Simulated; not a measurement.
**NH₃O (triplet): one geometry, many settings at distance N1–H4 along a hydrogen transfer = 1.173 Å**

What do other methods and options give for NH₃O (triplet) at this geometry, and how long do they take?

Program: an electronic-structure code, Gaussian basis. Level of theory: the settings change from run to run. These are calculated values, not measurements.

2 further runs of the same task are left out: 2 that didn't finish.

### 1 What is computed

The geometry derives from fragments relaxed apart (PBE0/def2-TZVP) and kept rigid, so it is no stationary point. A hydrogen atom is moved between rigid fragments.

5 atoms, charge 0, spin multiplicity 3.

Atoms are counted from 1 here; the program's logs count them from 0.

Bond lengths: N1–H2 1.012 Å, N1–H3 1.012 Å, N1–H4 1.173 Å. Angles: H2–N1–H3 107.1°, H2–N1–H4 107.1°, H3–N1–H4 107.1°.

### 2 MP2 on ROHF/cc-pVDZ

The input, in.yaml:

```yaml
crystal:
  periodic: [false, false, false]
  atoms:
    - {symbol: N, position_ang: [-1.259146, -0.017258, -0.026862]}
    - {symbol: H, position_ang: [-1.556426, 0.950575, -0.026861]}
    - {symbol: H, position_ang: [-1.556425, -0.419557, 0.853398]}
    - {symbol: H, position_ang: [-0.086146, -0.017258, -0.026862]}
    - {symbol: O, position_ang: [1.303854, -0.017257, -0.026862]}
basis:
  gaussian: {orbitals: cc-pVDZ}
magnetization: {spin_polarized: false, initial_magnetization: 2}
correlation: {method: mp2, electrons: outside_noble_gas}
output: {forces: true}
```

On the command line:

```sh
$ dft run in.yaml --threads 1 --pin off --events-out ev --progress --plain --max-ram 2393MiB
```

The program printed:

```text
Functional definition: HF
  name "HF"
  cite "Fock, Z. Phys. 61, 126 (1930) doi:10.1007/BF01340294"
  parent pbe
  exchange = exact_x
  correlation = 0
393 factors; integrals over basis functions are off by at most 1.2e-3 eV
mean field evaluation 1: about -3560.5201 eV, gradient 1.8e1 eV
mean field evaluation 2: about -3560.5455 eV, gradient 1.8e1 eV
mean field evaluation 4: about -3562.1098 eV, gradient 2.9e0 eV
mean field evaluation 8: about -3562.8252 eV, gradient 1.3e0 eV
mean field evaluation 16: about -3562.8704 eV, gradient 1.9e-3 eV
mean field evaluation 32: about -3562.8250 eV, gradient 1.5e0 eV
mean field evaluation 64: about -3562.8471 eV, gradient 4.7e-5 eV
mean field evaluation 96: about -3562.8655 eV, gradient 5.6e-2 eV
mean field evaluation 128: about -3562.8136 eV, gradient 1.9e-1 eV
mean field evaluation 160: about -3562.8471 eV, gradient 2.4e-6 eV
mean field evaluation 192: about -3559.9468 eV, gradient 5.1e0 eV
mean field evaluation 224: about -3562.3945 eV, gradient 5.1e0 eV
mean field -3562.87044211 eV, -130.9330737471 hartree, gradient 2.5e-6 eV, S^2 2.000000; 13 other end points of the search recorded, 0 dependent functions left out
mean field evaluation 256: about -3563.0844 eV, gradient 8.4e-1 eV
mean field evaluation 288: about -3563.0896 eV, gradient 2.3e0 eV
mean field evaluation 320: about -3563.1124 eV, gradient 4.0e-2 eV
mean field evaluation 352: about -3559.9002 eV, gradient 3.8e0 eV
2 core orbitals not correlated: weight in the atoms' cores, before any rotation towards them, 1.000 or more for the frozen orbitals, at most 0.000 for the correlated occupied ones
reference -3562.87044211 eV, -130.9330737471 hartree; 8, 6 occupied and 33, 35 virtual orbitals, 393 factors
second order -8.30732760 eV of doubles, -0.13313316 eV of singles
the calculation of the forces begins
Total energy: -3571.31090287 eV, -131.2432549591 hartree
Atom 0 at    -1.259146    -0.017258    -0.026862 Å, force     2.970931    -0.649886    -1.011557 eV/Å
Atom 1 at    -1.556426     0.950575    -0.026861 Å, force     0.156579     0.543029     0.184549 eV/Å
Atom 2 at    -1.556425    -0.419557     0.853398 Å, force     0.156579    -0.057870     0.570604 eV/Å
Atom 3 at    -0.086146    -0.017258    -0.026862 Å, force    -4.379186     0.136273     0.212114 eV/Å
Atom 4 at     1.303854    -0.017257    -0.026862 Å, force     1.095097     0.028455     0.044289 eV/Å
Dipole moment:     0.034199     0.171934     0.267617 e Å
```

It took 1.9 s on 1 thread of Intel Xeon Platinum 8488C, shared host.

### 3 CASCI(4,4)/STO-3G

in.yaml, as its differences from that of step 2:

```diff
@@ -9,5 +9,4 @@
 basis:
-  gaussian: {orbitals: cc-pVDZ}
+  gaussian: {orbitals: STO-3G, fitting: {mean_field: def2-universal-jkfit}, point_charges: [{charge: -0.50, position_ang: [4.557, -0.378, -0.916]}]}
 magnetization: {spin_polarized: false, initial_magnetization: 2}
-correlation: {method: mp2, electrons: outside_noble_gas}
-output: {forces: true}
+correlation: {active_space: {window: {electrons: 4, orbitals: 4}, fixed_orbitals: true, states: [{multiplicity: 3, weights: [1, 1, 1]}], root: 0}}
```

Launched as before.

The program printed:

```text
Functional definition: HF
  name "HF"
  cite "Fock, Z. Phys. 61, 126 (1930) doi:10.1007/BF01340294"
  parent pbe
  exchange = exact_x
  correlation = 0
208 factors; integrals over basis functions are off by at most 5.1e-3 eV
mean field evaluation 1: about -3513.7387 eV, gradient 9.4e0 eV
mean field evaluation 2: about -3515.2275 eV, gradient 9.4e0 eV
mean field evaluation 4: about -3516.1811 eV, gradient 2.4e0 eV
mean field evaluation 8: about -3516.2182 eV, gradient 6.0e-2 eV
mean field evaluation 16: about -3516.3915 eV, gradient 2.3e-2 eV
mean field evaluation 32: about -3516.1881 eV, gradient 1.7e0 eV
mean field -3516.39171469 eV, -129.2250120190 hartree, gradient 3.2e-6 eV, S^2 2.000000; 8 other end points of the search recorded, 0 dependent functions left out
reference -3516.39171469 eV, -129.2250120190 hartree; 10, 8 occupied and 3, 5 virtual orbitals, 208 factors
state -3516.42942417 eV, -129.2263978166 hartree
state -3506.84026493 eV, -128.8740027144 hartree
state -3506.83272148 eV, -128.8737254978 hartree
Total energy: -3516.42942417 eV, -129.2263978166 hartree
```

It took 0.15 s on 1 thread of Intel Xeon Platinum 8488C, shared host.

From the report: 36 determinants; active occupations (of the averaged states) 1.33, 1.33, 1.33, 0.00.

### 4 HF/def2-SVP

The input, in.yaml:

```yaml
crystal:
  periodic: [false, false, false]
  atoms:
    - {symbol: N, position_ang: [-1.259146, -0.017258, -0.026862]}
    - {symbol: H, position_ang: [-1.556426, 0.950575, -0.026861]}
    - {symbol: H, position_ang: [-1.556425, -0.419557, 0.853398]}
    - {symbol: H, position_ang: [-0.086146, -0.017258, -0.026862]}
    - {symbol: O, position_ang: [1.303854, -0.017257, -0.026862]}
basis:
  gaussian: {orbitals: def2-SVP}
magnetization: {spin_polarized: false, initial_magnetization: 2}
hamiltonian: {xc: hf}
output: {forces: true, orbitals: {seedname: orbitals}}
```

Same command.

The program printed:

```text
Functional definition: HF
  name "HF"
  cite "Fock, Z. Phys. 61, 126 (1930) doi:10.1007/BF01340294"
  parent pbe
  exchange = exact_x
  correlation = 0
427 factors; integrals over basis functions are off by at most 1.5e-3 eV
mean field evaluation 1: about -3557.1710 eV, gradient 1.8e1 eV
mean field evaluation 2: about -3557.1947 eV, gradient 1.8e1 eV
mean field evaluation 4: about -3558.8091 eV, gradient 3.0e0 eV
mean field evaluation 8: about -3559.5883 eV, gradient 1.2e0 eV
mean field evaluation 16: about -3559.6190 eV, gradient 4.0e-3 eV
mean field evaluation 32: about -3559.4666 eV, gradient 6.0e0 eV
mean field evaluation 64: about -3559.5532 eV, gradient 2.3e-1 eV
mean field evaluation 96: about -3552.9458 eV, gradient 1.1e1 eV
mean field evaluation 128: about -3556.0058 eV, gradient 9.3e0 eV
mean field evaluation 160: about -3559.5789 eV, gradient 1.2e0 eV
mean field evaluation 192: about -3559.6010 eV, gradient 1.8e-1 eV
mean field evaluation 224: about -3559.6190 eV, gradient 3.3e-5 eV
mean field -3559.61902074 eV, -130.8135862157 hartree, gradient 6.0e-6 eV, S^2 2.000000; 4 other end points of the search recorded, 0 dependent functions left out
the calculation of the forces begins
reference -3559.61902074 eV, -130.8135862157 hartree; 10, 8 occupied and 33, 35 virtual orbitals, 427 factors
Total energy: -3559.61902074 eV, -130.8135862157 hartree
Atom 0 at    -1.259146    -0.017258    -0.026862 Å, force     3.930173    -0.001717    -0.002676 eV/Å
Atom 1 at    -1.556426     0.950575    -0.026861 Å, force     0.229013    -0.223080     0.045223 eV/Å
Atom 2 at    -1.556425    -0.419557     0.853398 Å, force     0.229013     0.133859    -0.184097 eV/Å
Atom 3 at    -0.086146    -0.017258    -0.026862 Å, force    -6.905012     0.093586     0.145672 eV/Å
Atom 4 at     1.303854    -0.017257    -0.026862 Å, force     2.516813    -0.002647    -0.004122 eV/Å
Dipole moment:     0.163590     0.184766     0.287590 e Å
```

Run time: 0.63 s. Hardware: 1 thread of Intel Xeon Platinum 8488C, shared host.

### 5 NEVPT2(8,6)/cc-pVDZ

in.yaml, as its differences from that of step 4:

```diff
@@ -9,5 +9,5 @@
 basis:
-  gaussian: {orbitals: def2-SVP}
+  gaussian: {orbitals: cc-pVDZ}
 magnetization: {spin_polarized: false, initial_magnetization: 2}
-hamiltonian: {xc: hf}
-output: {forces: true, orbitals: {seedname: orbitals}}
+correlation: {method: sc_nevpt2, electrons: valence, active_space: {window: {electrons: 8, orbitals: 6}, states: [{multiplicity: 3, weights: [0.5, 0.5]}, {multiplicity: 5, weights: [1]}], root: 1}}
+output: {forces: true}
```

Same command.

The program printed:

```text
Functional definition: HF
  name "HF"
  cite "Fock, Z. Phys. 61, 126 (1930) doi:10.1007/BF01340294"
  parent pbe
  exchange = exact_x
  correlation = 0
760 factors; integrals over basis functions are off by at most 2.0e-7 eV
mean field evaluation 1: about -3560.5201 eV, gradient 1.8e1 eV
mean field evaluation 2: about -3560.5455 eV, gradient 1.8e1 eV
mean field evaluation 4: about -3562.1099 eV, gradient 2.9e0 eV
mean field evaluation 8: about -3562.8253 eV, gradient 1.3e0 eV
mean field evaluation 16: about -3562.8705 eV, gradient 1.9e-3 eV
mean field evaluation 32: about -3562.8250 eV, gradient 1.5e0 eV
mean field evaluation 64: about -3562.8471 eV, gradient 4.7e-5 eV
mean field evaluation 96: about -3562.8655 eV, gradient 5.6e-2 eV
mean field evaluation 128: about -3562.8130 eV, gradient 1.9e-1 eV
mean field evaluation 160: about -3562.8471 eV, gradient 2.4e-6 eV
mean field evaluation 192: about -3559.9468 eV, gradient 5.1e0 eV
mean field evaluation 224: about -3562.3945 eV, gradient 5.1e0 eV
mean field -3562.87047353 eV, -130.9330749019 hartree, gradient 2.5e-6 eV, S^2 2.000000; 13 other end points of the search recorded, 0 dependent functions left out
reference -3562.87047353 eV, -130.9330749019 hartree; 10, 8 occupied and 33, 35 virtual orbitals, 760 factors
state -3562.65911917 eV, -130.9253077724 hartree
state -3562.63574286 eV, -130.9244487090 hartree
state -3562.65911917 eV, -130.9253077724 hartree; corrected -3571.14809767 eV, -131.2372719781 hartree
state -3562.63574286 eV, -130.9244487090 hartree; corrected -3571.11798552 eV, -131.2361653772 hartree
state -3556.25856279 eV, -130.6900916641 hartree
state -3556.25856279 eV, -130.6900916641 hartree; corrected -3563.97769252 eV, -130.9737644491 hartree
the calculation of the forces begins
Total energy: -3571.11798552 eV, -131.2361653772 hartree
Atom 0 at    -1.259146    -0.017258    -0.026862 Å, force     2.697025    -0.590625    -0.919317 eV/Å
Atom 1 at    -1.556426     0.950575    -0.026861 Å, force     0.050551     0.589637     0.234595 eV/Å
Atom 2 at    -1.556425    -0.419557     0.853398 Å, force     0.050551    -0.031727     0.633798 eV/Å
Atom 3 at    -0.086146    -0.017258    -0.026862 Å, force    -3.654060    -0.079565    -0.123841 eV/Å
Atom 4 at     1.303854    -0.017257    -0.026862 Å, force     0.855933     0.112279     0.174763 eV/Å
Dipole moment:    -0.044382     0.172590     0.268638 e Å
```

It took 3.7 s on 1 thread of Intel Xeon Platinum 8488C, shared host.

From the report: 125 determinants; active occupations (of the averaged states) 2.00, 1.64, 1.36, 1.25, 1.25, 0.50.

### 6 CASSCF(4,5)/cc-pVDZ

in.yaml, as its differences from that of step 5:

```diff
@@ -11,3 +11,3 @@
 magnetization: {spin_polarized: false, initial_magnetization: 2}
-correlation: {method: sc_nevpt2, electrons: valence, active_space: {window: {electrons: 8, orbitals: 6}, states: [{multiplicity: 3, weights: [0.5, 0.5]}, {multiplicity: 5, weights: [1]}], root: 1}}
+correlation: {active_space: {window: {electrons: 4, orbitals: 5}, states: [{multiplicity: 3, weights: [0.5, 1, 1]}, {multiplicity: 5, weights: [1]}]}}
 output: {forces: true}
```

The command is unchanged.

The program printed:

```text
Functional definition: HF
  name "HF"
  cite "Fock, Z. Phys. 61, 126 (1930) doi:10.1007/BF01340294"
  parent pbe
  exchange = exact_x
  correlation = 0
760 factors; integrals over basis functions are off by at most 2.0e-7 eV
mean field evaluation 1: about -3560.5201 eV, gradient 1.8e1 eV
mean field evaluation 2: about -3560.5455 eV, gradient 1.8e1 eV
mean field evaluation 4: about -3562.1099 eV, gradient 2.9e0 eV
mean field evaluation 8: about -3562.8253 eV, gradient 1.3e0 eV
mean field evaluation 16: about -3562.8705 eV, gradient 1.9e-3 eV
mean field evaluation 32: about -3562.8250 eV, gradient 1.5e0 eV
mean field evaluation 64: about -3562.8471 eV, gradient 4.7e-5 eV
mean field evaluation 96: about -3562.8655 eV, gradient 5.6e-2 eV
mean field evaluation 128: about -3562.8130 eV, gradient 1.9e-1 eV
mean field evaluation 160: about -3562.8471 eV, gradient 2.4e-6 eV
mean field evaluation 192: about -3559.9468 eV, gradient 5.1e0 eV
mean field evaluation 224: about -3562.3945 eV, gradient 5.1e0 eV
mean field -3562.87047353 eV, -130.9330749019 hartree, gradient 2.5e-6 eV, S^2 2.000000; 13 other end points of the search recorded, 0 dependent functions left out
reference -3562.87047353 eV, -130.9330749019 hartree; 10, 8 occupied and 33, 35 virtual orbitals, 760 factors
state -3561.38151138 eV, -130.8783565523 hartree
state -3561.05346890 eV, -130.8663012135 hartree
state -3560.64026242 eV, -130.8511161554 hartree
state -3555.24384805 eV, -130.6528015849 hartree
an earlier search ended where averaged states of different weights were degenerate, so these states were given the mean of their weights and the orbitals were optimised with it; in the result, neighbours among these states lie up to 3.3e-1 eV apart
the calculation of the forces begins
Total energy: -3559.34581305 eV, -130.8035460185 hartree
Atom 0 at    -1.259146    -0.017258    -0.026862 Å, force     1.578995     0.443769     0.690729 eV/Å
Atom 1 at    -1.556426     0.950575    -0.026861 Å, force    -0.669544     0.488790    -0.310704 eV/Å
Atom 2 at    -1.556425    -0.419557     0.853398 Å, force    -0.669543    -0.485766     0.315412 eV/Å
Atom 3 at    -0.086146    -0.017258    -0.026862 Å, force    -0.042845    -0.552071    -0.859305 eV/Å
Atom 4 at     1.303854    -0.017257    -0.026862 Å, force    -0.197063     0.105278     0.163867 eV/Å
Dipole moment:    -0.451809     0.092607     0.144143 e Å
```

Run time: 8.5 s. Hardware: 1 thread of Intel Xeon Platinum 8488C, shared host.

From the report: 100 determinants; active occupations (of the averaged states) 1.29, 1.21, 1.20, 0.30, 0.01.

### 7 CCSDT(Q)/B on UHF/6-31G

The input, in.yaml:

```yaml
crystal:
  periodic: [false, false, false]
  atoms:
    - {symbol: N, position_ang: [-1.259146, -0.017258, -0.026862]}
    - {symbol: H, position_ang: [-1.556426, 0.950575, -0.026861]}
    - {symbol: H, position_ang: [-1.556425, -0.419557, 0.853398]}
    - {symbol: H, position_ang: [-0.086146, -0.017258, -0.026862]}
    - {symbol: O, position_ang: [1.303854, -0.017257, -0.026862]}
basis:
  gaussian: {orbitals: 6-31G}
magnetization: {spin_polarized: true, initial_magnetization: 2}
correlation: {method: ccsdt_q_b, electrons: outside_noble_gas}
```

The command is unchanged.

The program printed:

```text
Functional definition: HF
  name "HF"
  cite "Fock, Z. Phys. 61, 126 (1930) doi:10.1007/BF01340294"
  parent pbe
  exchange = exact_x
  correlation = 0
498 factors; integrals over basis functions are off by at most 5.8e-8 eV
mean field evaluation 1: about -3559.6866 eV, gradient 1.4e1 eV
mean field evaluation 2: about -3559.6862 eV, gradient 1.4e1 eV
mean field evaluation 4: about -3561.4222 eV, gradient 3.0e0 eV
mean field evaluation 8: about -3561.8132 eV, gradient 4.6e-1 eV
mean field evaluation 16: about -3561.1128 eV, gradient 5.3e0 eV
mean field evaluation 32: about -3561.8220 eV, gradient 1.0e-4 eV
mean field evaluation 64: about -3560.7157 eV, gradient 1.1e1 eV
mean field evaluation 96: about -3561.7547 eV, gradient 9.1e-1 eV
mean field evaluation 128: about -3561.5379 eV, gradient 1.8e0 eV
mean field evaluation 160: about -3561.5792 eV, gradient 4.0e-3 eV
mean field evaluation 192: about -3560.1362 eV, gradient 1.4e0 eV
mean field evaluation 224: about -3558.6138 eV, gradient 1.2e-3 eV
mean field evaluation 256: about -3561.6531 eV, gradient 1.5e0 eV
mean field evaluation 288: about -3559.2798 eV, gradient 1.1e0 eV
mean field evaluation 320: about -3559.2584 eV, gradient 7.1e-1 eV
mean field evaluation 352: about -3559.2603 eV, gradient 7.8e-1 eV
mean field evaluation 384: about -3559.1684 eV, gradient 3.7e-3 eV
mean field evaluation 416: about -3561.2009 eV, gradient 6.8e0 eV
mean field evaluation 448: about -3559.8329 eV, gradient 1.9e0 eV
mean field -3561.82202599 eV, -130.8945451653 hartree, gradient 7.6e-6 eV, S^2 2.027138; 16 other end points of the search recorded, 0 dependent functions left out
determinant -3561.82202599 eV, -130.8945451653 hartree, with singles and doubles -3567.27408685 eV, -131.0949047064 hartree
determinant -3561.79457259 eV, -130.8935362717 hartree, with singles and doubles -3567.23849829 eV, -131.0935968509 hartree
determinant -3561.57916681 eV, -130.8856202550 hartree, with singles and doubles -3566.78498525 eV, -131.0769305544 hartree
determinant -3559.16835721 eV, -130.7970246365 hartree, with singles and doubles -3565.24748314 eV, -131.0204283939 hartree
determinant -3558.61375275 eV, -130.7766432983 hartree, with singles and doubles -3564.08553933 eV, -130.9777277464 hartree
determinant -3561.82202599 eV, -130.8945451653 hartree, with singles and doubles -3567.28243637 eV, -131.0952115457 hartree
determinant -3561.79457259 eV, -130.8935362717 hartree, with singles and doubles -3567.24866509 eV, -131.0939704741 hartree
determinant -3561.57916681 eV, -130.8856202550 hartree, with singles and doubles -3566.78398387 eV, -131.0768937542 hartree
2 core orbitals not correlated: weight in the atoms' cores, before any rotation towards them, 1.000 or more for the frozen orbitals, at most 0.000 for the correlated occupied ones
reference -3561.82202599 eV, -130.8945451653 hartree; 8, 6 occupied and 14, 16 virtual orbitals, 498 factors
second order -4.78859845 eV of doubles, -0.00000000 eV of singles
cycle   1  -5.14361939 eV  change   -3.6e-1 eV  update   6.4e-2
cycle   2  -5.42107481 eV  change   -2.8e-1 eV  update   2.8e-2
cycle   3  -5.51329526 eV  change   -9.2e-2 eV  update   2.1e-2
cycle   4  -5.52620708 eV  change   -1.3e-2 eV  update   1.3e-2
cycle   5  -5.53426440 eV  change   -8.1e-3 eV  update   1.1e-2
cycle   6  -5.54366592 eV  change   -9.4e-3 eV  update   6.8e-3
cycle   7  -5.54726129 eV  change   -3.6e-3 eV  update   4.0e-3
cycle   8  -5.54951417 eV  change   -2.3e-3 eV  update   2.4e-3
cycle   9  -5.55025794 eV  change   -7.4e-4 eV  update   1.1e-3
cycle  10  -5.54981264 eV  change    4.5e-4 eV  update   6.3e-4
cycle  11  -5.55013845 eV  change   -3.3e-4 eV  update   3.3e-4
cycle  12  -5.55031761 eV  change   -1.8e-4 eV  update   1.9e-4
cycle  13  -5.55035781 eV  change   -4.0e-5 eV  update   1.5e-4
cycle  14  -5.55049785 eV  change   -1.4e-4 eV  update   9.1e-5
cycle  15  -5.55047458 eV  change    2.3e-5 eV  update   5.4e-5
cycle  16  -5.55046232 eV  change    1.2e-5 eV  update   2.3e-5
cycle  17  -5.55045357 eV  change    8.7e-6 eV  update   1.1e-5
cycle  18  -5.55044525 eV  change    8.3e-6 eV  update   5.0e-6
cycle  19  -5.55044366 eV  change    1.6e-6 eV  update   2.5e-6
cycle  20  -5.55044305 eV  change    6.1e-7 eV  update   1.0e-6
perturbative correction -0.01247415 eV, -0.0004584167 hartree
Total energy: -3567.38494319 eV, -131.0989786020 hartree
```

Run time: 8 s. Hardware: 1 thread of Intel Xeon Platinum 8488C, shared host.

From the report: ⟨S²⟩ of the determinant 2.027 (pure triplet: 2.00); correlation -5.5629 eV; T1 0.030; largest double amplitude 0.06.

(Part 1 of 2 ends here.)
